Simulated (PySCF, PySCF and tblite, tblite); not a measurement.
# C₄H₆O₂: conformers and averaged spectra, part 2 of 2

PySCF and tblite. Atoms count from 0. Earlier steps stand in the parts before.

## 9. Excited states, conformer 1: CAM-B3LYP/def2-SVPD in chloroform

The job: settings as JSON, then the geometry in Å.

```
{"job": {"xc": "CAM-B3LYP", "basis": "def2-SVPD", "nstates": 6, "ntriplets": 0, "solvent": "chloroform", "kind": "uv"}, "charge": 0, "multiplicity": 1}
C      2.489270    -0.147494    -0.191144
C      1.317147    -0.468445     0.336300
C      0.062836     0.134494    -0.163172
O     -0.024823     0.939018    -1.056600
O     -0.995749    -0.334910     0.517004
C     -2.262239     0.172529     0.126943
H      2.541149     0.564289    -0.999228
H      3.414746    -0.573365     0.156442
H      1.204294    -1.173495     1.145687
H     -2.458959    -0.062834    -0.921223
H     -2.994922    -0.307538     0.770441
H     -2.291551     1.257065     0.252523
```

The program printed:

```text
coarse grid: 10240 points
cycle   1  E = -305.9137715494  dE =  9.762e-01  |g| = 8.682e-01  |ddm| = 5.450e+00
cycle   2  E = -305.7739883449  dE =  1.398e-01  |g| = 1.268e+00  |ddm| = 2.811e+00
cycle   3  E = -306.0579258548  dE = -2.839e-01  |g| = 1.288e-01  |ddm| = 1.848e+00
cycle   4  E = -306.0603717561  dE = -2.446e-03  |g| = 6.528e-02  |ddm| = 1.753e-01
cycle   5  E = -306.0611185627  dE = -7.468e-04  |g| = 1.108e-02  |ddm| = 6.809e-02
cycle   6  E = -306.0611466051  dE = -2.804e-05  |g| = 3.309e-03  |ddm| = 2.292e-02
cycle   7  E = -306.0611496800  dE = -3.075e-06  |g| = 7.834e-04  |ddm| = 8.042e-03
final grid: 99480 points
cycle   8  E = -306.1294886640  dE = -2.766e-05  |g| = 3.505e-03  |ddm| = 7.023e-02
cycle   9  E = -306.1294884737  dE =  1.903e-07  |g| = 3.906e-03  |ddm| = 1.136e-02
cycle  10  E = -306.1294914062  dE = -2.933e-06  |g| = 5.444e-04  |ddm| = 4.825e-03
cycle  11  E = -306.1294914597  dE = -5.347e-08  |g| = 1.758e-04  |ddm| = 9.083e-04
cycle  12  E = -306.1294914649  dE = -5.235e-09  |g| = 9.263e-05  |ddm| = 3.194e-04
cycle  13  E = -306.1294914667  dE = -1.725e-09  |g| = 1.520e-05  |ddm| = 1.065e-04
cycle  14  E = -306.1294914667  dE = -7.810e-11  |g| = 5.448e-06  |ddm| = 4.306e-05
converged SCF energy = -306.1294914667

Static polarisability (au): isotropic 68.686, principal 47.784 64.792 93.480

Singlet excitations
state   eV       nm        f      main configurations
  1   5.2636    235.6   0.00009   H-1->L 0.93
  2   6.3241    196.1   0.43222   H->L 0.97
  3   7.0545    175.8   0.14050   H-2->L 0.95
  4   7.5451    164.3   0.00096   H-4->L 0.49, H-3->L 0.46
  5   8.0762    153.5   0.00000   H-3->L 0.43, H-4->L 0.39, H-6->L 0.11
  6   8.1076    152.9   0.06160   H->L+1 0.67, H->L+2 0.27
```

It took 16 s on 1 thread of Arm Neoverse V2, shared host; peak memory 0.8 GiB.

In short: HOMO -9.67 eV, LUMO -0.30 eV; dipole 2.03 D; S1 5.26 eV.

## 10. Excited states, conformer 2: CAM-B3LYP/def2-SVPD in chloroform

The job: settings as JSON, then the geometry in Å.

```
{"job": {"xc": "CAM-B3LYP", "basis": "def2-SVPD", "nstates": 6, "ntriplets": 0, "solvent": "chloroform", "kind": "uv"}, "charge": 0, "multiplicity": 1}
C     -2.176228     0.235267    -0.162105
C     -1.401678    -0.607936     0.504157
C      0.076473    -0.571620     0.477910
O      0.778796    -1.341903     1.085668
O      0.563413     0.411613    -0.294880
C      1.977915     0.499814    -0.362052
H     -1.756161     1.014048    -0.775874
H     -3.250543     0.173831    -0.115177
H     -1.804517    -1.395715     1.124538
H      2.395643     0.672336     0.632171
H      2.397926    -0.426042    -0.760963
H      2.200158     1.335621    -1.020522
```

The program printed:

```text
coarse grid: 10240 points
cycle   1  E = -305.9129070556  dE =  9.769e-01  |g| = 8.689e-01  |ddm| = 5.287e+00
cycle   2  E = -305.7747323346  dE =  1.382e-01  |g| = 1.265e+00  |ddm| = 2.430e+00
cycle   3  E = -306.0571733618  dE = -2.824e-01  |g| = 1.283e-01  |ddm| = 1.496e+00
cycle   4  E = -306.0596350831  dE = -2.462e-03  |g| = 6.467e-02  |ddm| = 1.853e-01
cycle   5  E = -306.0603666000  dE = -7.315e-04  |g| = 1.121e-02  |ddm| = 6.472e-02
cycle   6  E = -306.0603949464  dE = -2.835e-05  |g| = 3.346e-03  |ddm| = 2.251e-02
cycle   7  E = -306.0603980061  dE = -3.060e-06  |g| = 8.322e-04  |ddm| = 7.324e-03
final grid: 99480 points
cycle   8  E = -306.1288579886  dE = -2.758e-05  |g| = 3.382e-03  |ddm| = 7.448e-02
cycle   9  E = -306.1288578869  dE =  1.017e-07  |g| = 3.737e-03  |ddm| = 1.117e-02
cycle  10  E = -306.1288606129  dE = -2.726e-06  |g| = 5.825e-04  |ddm| = 4.638e-03
cycle  11  E = -306.1288606739  dE = -6.109e-08  |g| = 1.829e-04  |ddm| = 7.850e-04
cycle  12  E = -306.1288606797  dE = -5.734e-09  |g| = 9.284e-05  |ddm| = 3.499e-04
cycle  13  E = -306.1288606815  dE = -1.774e-09  |g| = 1.535e-05  |ddm| = 1.106e-04
cycle  14  E = -306.1288606815  dE = -8.504e-11  |g| = 6.047e-06  |ddm| = 5.139e-05
converged SCF energy = -306.1288606815

Static polarisability (au): isotropic 68.660, principal 47.718 69.848 88.414

Singlet excitations
state   eV       nm        f      main configurations
  1   5.2787    234.9   0.00000   H-1->L 0.93
  2   6.3573    195.0   0.40370   H->L 0.94
  3   7.0377    176.2   0.19109   H-2->L 0.92
  4   7.6225    162.7   0.00055   H-4->L 0.93
  5   7.8170    158.6   0.00105   H-3->L 0.88
  6   8.0939    153.2   0.07168   H->L+1 0.69, H->L+2 0.26
```

It took 16 s on 1 thread of Arm Neoverse V2, shared host; peak memory 0.8 GiB.

This run: HOMO -9.68 eV, LUMO -0.29 eV; dipole 2.91 D; S1 5.28 eV.

## 11. Averages: properties at B97-2/pcSseg-1 in chloroform

The job: settings as JSON, then the geometry in Å.

```
{"job": {"study": "conf", "smiles": "C=CC(=O)OC", "search": {"seed": 7112, "n_embed": 90, "ff_keep": 18, "window": 3.0, "nmax": 6, "temps": [220, 260, 298.15, 340, 380], "t_ref": 298.15, "order": 0.001}, "level": {"nmr": {"xc": "B97-2", "basis": "pcSseg-1", "solvent": "chloroform"}, "sp": {"xc": "PBE0", "basis": "def2-TZVP", "solvent": "chloroform"}, "j": {"xc": "B3LYP", "basis": {"default": "6-31G*", "H": "pcJ-1"}, "nuclei": ["H", "F", "P", "Si", "B"]}, "uv": {"xc": "CAM-B3LYP", "basis": "def2-SVPD", "nstates": 6, "ntriplets": 0, "solvent": "chloroform"}}, "kind": "conf"}, "charge": 0, "multiplicity": 1}
C      2.489270    -0.147494    -0.191144
C      1.317147    -0.468445     0.336300
C      0.062836     0.134494    -0.163172
O     -0.024823     0.939018    -1.056600
O     -0.995749    -0.334910     0.517004
C     -2.262239     0.172529     0.126943
H      2.541149     0.564289    -0.999228
H      3.414746    -0.573365     0.156442
H      1.204294    -1.173495     1.145687
H     -2.458959    -0.062834    -0.921223
H     -2.994922    -0.307538     0.770441
H     -2.291551     1.257065     0.252523
```

The program printed:

```text
conformer  sym    E(xTB)   E(DFT)   G(298.15 K)  weight  dipole/D
    1     Cs      0.000    0.000    0.000   0.6920    2.001
    2     Cs      0.753    0.509    0.480   0.3080    2.803

mean shielding (ppm) by class
class atoms           220 K      260 K   298.15 K      340 K      380 K
  0 C  0             47.036      47.05     47.061     47.071     47.078
  1 C  1             53.326     53.278     53.242      53.21     53.186
  2 C  2             14.681     14.733     14.773     14.807     14.834
  3 O  3            -53.351    -54.618    -55.567    -56.394    -57.029
  4 O  4            143.372    144.093    144.633    145.104    145.466
  5 C  5             132.32    132.323    132.326    132.328     132.33
  6 H  6             24.859     24.864     24.867      24.87     24.873
  7 H  7             25.381     25.378     25.376     25.374     25.373
  8 H  8             25.472     25.476     25.479     25.481     25.483
  9 H  9,10,11       27.791     27.791     27.791     27.791     27.791
```

It took 81 s on 1 thread of Arm Neoverse V2, shared host. This counts the runs that the step sums up.

The search (ETKDG and KDG, MMFF94s, GFN2-xTB) embedded 90 structures, kept 2 distinct ones after the force field and 2 after xTB; 2 were carried on (window 3.0 kcal/mol at the search's own energies). Energies: PBE0/def2-TZVP in chloroform with D3(BJ).

The conformers at 298 K:

```csv
no.,group,mirror pair,ΔE xTB,ΔE DFT,ΔG,weight (%),μ (D),C0–C1–C2–O4 (°),O3–C2–O4–C5 (°),"A, B, C (GHz)"
1,Cs,no,0.00,0.00,0.00,69.2,2.00,-180,0,"10.40, 2.34, 1.93"
2,Cs,no,0.75,0.51,0.48,30.8,2.80,0,0,"6.96, 2.84, 2.04"
```

Energies in kcal/mol. ΔG holds xTB vibrations and rotation, symmetry numbers and mirror pairs.

Weights (%) by temperature:

```csv
no.,220 K,260 K,298 K,340 K,380 K
1,75.4,71.9,69.2,66.9,65.1
2,24.6,28.1,30.8,33.1,34.9
```

How the weights hang on the way they are made:

```csv
scheme,1,2,mean μ (D)
DFT free energy,69,31,2.25
"DFT energy, symmetry counted",70,30,2.24
DFT energy alone,70,30,2.24
"xTB energy, symmetry counted",78,22,2.18
xTB free energy,77,23,2.18
lowest conformer only,100,0,2.00
equal weights,50,50,2.40
conformers found from three starts alone,100,0,2.00
```

Shifts against references run at the same level (1H TMS 31.80, 13C TMS 186.8 ppm of shielding), by class of atoms, at 298 K:

```csv
atoms,environment,no. 1,no. 2,average,measured
C2,ester carbonyl carbon,172.5,171.0,172.1,–
C0,β carbon of a C=C–C=O unit,139.9,139.5,139.8,–
C1,α carbon of a C=C–C=O unit,133.2,134.5,133.6,–
C5,methyl carbon bonded to O,54.5,54.4,54.5,–
H6,hydrogen on a β carbon of a C=C–C=O unit,6.98,6.84,6.94,6.41
H7,hydrogen on a β carbon of a C=C–C=O unit,6.40,6.48,6.43,5.83
H8,hydrogen on an α carbon of a C=C–C=O unit,6.36,6.25,6.32,6.12
"H9, H10, H11",hydrogen on a methyl carbon bonded to O,4.01,4.01,4.01,–
O3,ester carbonyl oxygen,-44.6 (σ),-80.1 (σ),-55.6 (σ),–
O4,ester alkoxy oxygen,138.4 (σ),158.6 (σ),144.6 (σ),–
```

Measured: solution, not stated per compound (mostly CDCl3 or CCl4); Pretsch, Buehlmann, Badertscher, Structure Determination of Organic Compounds, 4th ed. (2009).

Couplings (Hz, B3LYP/6-31G*+pcJ-1; one pair named for each class), from conformers that hold 100 % of the weight:

```csv
pair,bonds,no. 1,no. 2,average
H9–H10,2,-11.7,-11.6,-11.7
H6–H8,3,17.2,17.4,17.3
H7–H8,3,11.4,11.9,11.5
```

Effective distances for nuclear Overhauser effects, ⟨r⁻⁶⟩^(−1/6) over all pairs of two classes (Å): H6···H7 1.84; H7···H8 2.49; H6···H8 3.07.

Lowest and brightest singlet by conformer (CAM-B3LYP/def2-SVPD in chloroform): no. 1 5.26 and 6.32 eV; no. 2 5.28 and 6.36 eV.

## 12. What came out

What follows sums up all 2 parts.

| quantity | value |
| --- | --- |
| conformers | 2; the first in weight is no. 1 (Cs), 69 % at 298 K |
| root-mean-square dipole | 2.28 D |
| averaged 13C shifts (B97-2/pcSseg-1 in chloroform) | 172.1, 139.8, 133.6, 54.5 ppm |
| averaged 1H shifts (B97-2/pcSseg-1 in chloroform) | 6.94, 6.43, 6.32, 4.01 ppm |

In words: At 298 K conformer 1 holds 69 % of the ensemble (75 % at 220 K, 65 % at 380 K). Among conformers over 5 %, C2 differs by 1.5 ppm, while the average moves by 0.2 ppm from 220 to 380 K. Against 3 measured 1H shifts the average misses by 0.44 ppm, the leading conformer alone by 0.46 ppm. Vibration is missing from the shifts, so part of that gap is not the functional's.
